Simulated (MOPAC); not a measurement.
**NH (imidogen) at PM6-ORG**

Aim: the adiabatic ionisation energy of NH (imidogen) at PM6-ORG, from 2 runs. 

The calculation is run with MOPAC 23.2.5.

13 further runs of the same task are left out: 3 that didn't finish, 10 set aside as unsound or not needed.

**What was measured.**

From Huber and Herzberg, Constants of Diatomic Molecules, for the gas: bond length 1.03621 Å.

The results are compared with them further down.

### 1 Starting point

NH has 2 atoms, charge 0, and is taken as a triplet. SMILES: `[NH]`. All atoms were displaced at random from a relaxed shape. The run starts from this shape.

Bond lengths: N1–H2 1.033 Å.

### 2 A structure relaxation at PM6-ORG

Contents of job.mop:

```
CYCLES=300 BONDS UHF TRIPLET GNORM=0.02 MULLIK DISP PM6-ORG THREADS=1 AUX(PRECISION=6)
imidogen

N      0.009922    -0.001334     0.009919
H      0.002923     0.002679     1.042669
```

The run is started by

```
$ mopac job.mop
```

job.out:

```text
MOPAC v23.2.5
PM6-ORG CALCULATION RESULTS
[...]
 *  GNORM      - EXIT WHEN GRADIENT NORM DROPS BELOW 0.020
[...]
           Empirical Formula: H N  =     2 atoms
      MOLECULAR POINT GROUP   :   C*v
[...]
 CYCLE:     1 TIME:   0.000 TIME LEFT:  2.00D  GRAD.:    81.147 HEAT:  75.72756
[...]
 CYCLE:     5 TIME:   0.000 TIME LEFT:  2.00D  GRAD.:     0.006 HEAT:  73.12221
[...]
     SCF FIELD WAS ACHIEVED
[...]
                              SUM =         73.12221 KCAL/MOL = FINAL HEAT OF FORMATION
          TOTAL ENERGY            =       -189.26589 EV
          ELECTRONIC ENERGY       =       -241.06258 EV
          CORE-CORE REPULSION     =         51.79669 EV
          COSMO AREA              =         43.53 SQUARE ANGSTROMS
          COSMO VOLUME            =         26.77 CUBIC ANGSTROMS
          GRADIENT NORM           =          0.00630          =       0.00445 PER ATOM
          IONIZATION POTENTIAL    =         11.644649 EV
          ALPHA SOMO LUMO (EV)    =        -11.645  4.770
          BETA  SOMO LUMO (EV)    =        -12.174  0.307
          NO. OF ALPHA ELECTRONS  =          4
          NO. OF BETA  ELECTRONS  =          2
          MOLECULAR WEIGHT        =         15.0146         POINT GROUP:  C*v
[...]
                             CARTESIAN COORDINATES
   1    N        0.009800536    -0.001229190     0.053402592
   2    H        0.003044464     0.002574190     0.999185408
           Empirical Formula: H N  =     2 atoms
      MOLECULAR POINT GROUP   :   C*v
[...]
              NET ATOMIC CHARGES AND DIPOLE CONTRIBUTIONS
  ATOM NO.   TYPE          CHARGE      No. of ELECS.   s-Pop       p-Pop
    1          N          -0.111849        5.1118     1.90454     3.20731
    2          H           0.111849        0.8882     0.88815
 DIPOLE           X         Y         Z       TOTAL
 POINT-CHG.    -0.004     0.002     0.508     0.508
 HYBRID        -0.006     0.004     0.906     0.906
 SUM           -0.010     0.006     1.414     1.415
[...]
                    (S**2)  =    2.005217
[...]
 * JOB ENDED NORMALLY *
[...]
```

Run time: 0.04 s. Hardware: 1 thread of AMD EPYC 9R45 (Zen 5), shared host.

The path in brief:

| step | energy from the first frame kept (eV) | largest force (eV/Å) |
| --- | --- | --- |
| 0 | 0.0000 | 2.4882 |
| 1 | -0.0621 | 1.9218 |
| 2 | -0.1121 | 0.2305 |
| 3 | -0.1130 | 0.0185 |
| 4 | -0.1130 | 0.0002 |

After the run. Bond lengths: N1–H2 0.946 Å.

### 3 The doublet cation: a geometry optimisation at PM6-ORG

Contents of run.mop:

```
DOUBLET DISP GNORM=0.05 UHF CHARGE=1 CYCLES=300 PM6-ORG AUX(PRECISION=6) THREADS=1
optimise of HN

N      0.009801 +1    -0.001229 +1     0.053403 +1
H      0.003044 +1     0.002574 +1     0.999185 +1
```

The run is started by

```
$ mopac run.mop
```

run.out:

```text
MOPAC v23.2.5
PM6-ORG CALCULATION RESULTS
[...]
 *  GNORM      - EXIT WHEN GRADIENT NORM DROPS BELOW 0.050
[...]
           Empirical Formula: H N  =     2 atoms
      MOLECULAR POINT GROUP   :   C*v
[...]
 CYCLE:     1 TIME:   0.008 TIME LEFT:  2.00D  GRAD.:     1.640 HEAT:  340.1885
[...]
 CYCLE:     3 TIME:   0.000 TIME LEFT:  2.00D  GRAD.:     0.013 HEAT:  340.1876
[...]
     SCF FIELD WAS ACHIEVED
[...]
                              SUM =        340.18759 KCAL/MOL = FINAL HEAT OF FORMATION
          TOTAL ENERGY            =       -177.68484 EV
          ELECTRONIC ENERGY       =       -229.42752 EV
          CORE-CORE REPULSION     =         51.74268 EV
          COSMO AREA              =         43.62 SQUARE ANGSTROMS
          COSMO VOLUME            =         26.82 CUBIC ANGSTROMS
          GRADIENT NORM           =          0.01336          =       0.00945 PER ATOM
          IONIZATION POTENTIAL    =         20.687459 EV
          ALPHA SOMO LUMO (EV)    =        -20.687-11.515
          BETA  SOMO LUMO (EV)    =        -21.489-10.776
          NO. OF ALPHA ELECTRONS  =          3
          NO. OF BETA  ELECTRONS  =          2
          MOLECULAR WEIGHT        =         15.0146         POINT GROUP:  C*v
[...]
                             CARTESIAN COORDINATES
   1    N        0.009803062    -0.001230968     0.052580513
   2    H        0.003041938     0.002575968     1.000007487
           Empirical Formula: H N  =     2 atoms
      MOLECULAR POINT GROUP   :   C*v
[...]
              NET ATOMIC CHARGES AND DIPOLE CONTRIBUTIONS
  ATOM NO.   TYPE          CHARGE      No. of ELECS.   s-Pop       p-Pop
    1          N           0.821135        4.1789     1.89146     2.28741
    2          H           0.178865        0.8211     0.82113
 DIPOLE           X         Y         Z       TOTAL
 POINT-CHG.    -0.004     0.002     0.508     0.508
 HYBRID        -0.007     0.004     0.921     0.921
 SUM           -0.010     0.006     1.429     1.429
[...]
                    (S**2)  =    0.751539
[...]
 * JOB ENDED NORMALLY *
[...]
```

Wall time 0.04 s (1 thread of AMD EPYC 9R45 (Zen 5), shared host).

Steps, from the record of the run:

| step | energy from the first frame kept (eV) | largest force (eV/Å) |
| --- | --- | --- |
| 0 | 0.0000 | 0.0503 |
| 1 | 0.0002 | 0.1269 |
| 2 | 0.0000 | 0.0004 |

After the run. Bond lengths: N1–H2 0.947 Å.

### 4 Results

Level: PM6-ORG.

```
                                                               quantity           value
                                run 1, PM6-ORG: total energy at the end     -6.95539 Eh
                                          run 1, PM6-ORG: dipole moment          1.41 D
                             run 1, PM6-ORG: HOMO energy (over α and β)       -11.64 eV
                             run 1, PM6-ORG: LUMO energy (over α and β)         0.31 eV
                                            run 1, PM6-ORG: bond length         0.946 Å
                                      run 1, PM6-ORG: dispersion energy     0.00 kJ/mol
                                      run 1, PM6-ORG: heat of formation   73.1 kcal/mol
                                                   run 1, PM6-ORG: ⟨S²⟩           2.005
                                doublet cation: total energy at the end     -6.52980 Eh
                             doublet cation: HOMO energy (over α and β)       -20.69 eV
                                            doublet cation: bond length         0.947 Å
                                      doublet cation: dispersion energy     0.00 kJ/mol
                                      doublet cation: heat of formation  340.2 kcal/mol
                                                   doublet cation: ⟨S²⟩           0.752
adiabatic ionisation energy (to the doublet cation, no zero-point term)       11.581 eV
```

The adiabatic ionisation energy (to the doublet cation, no zero-point term) is 11.58 eV (1117 kJ/mol). The optimisation (run 1, PM6-ORG) took 4 steps and changed the energy by -0.113 eV. Experiment gives 1.036 Å for the bond length (Huber and Herzberg, Constants of Diatomic Molecules), so the computed value is 0.090 Å (9 %) too low. The optimisation (doublet cation) took 2 steps and changed the energy by -0.000 eV.
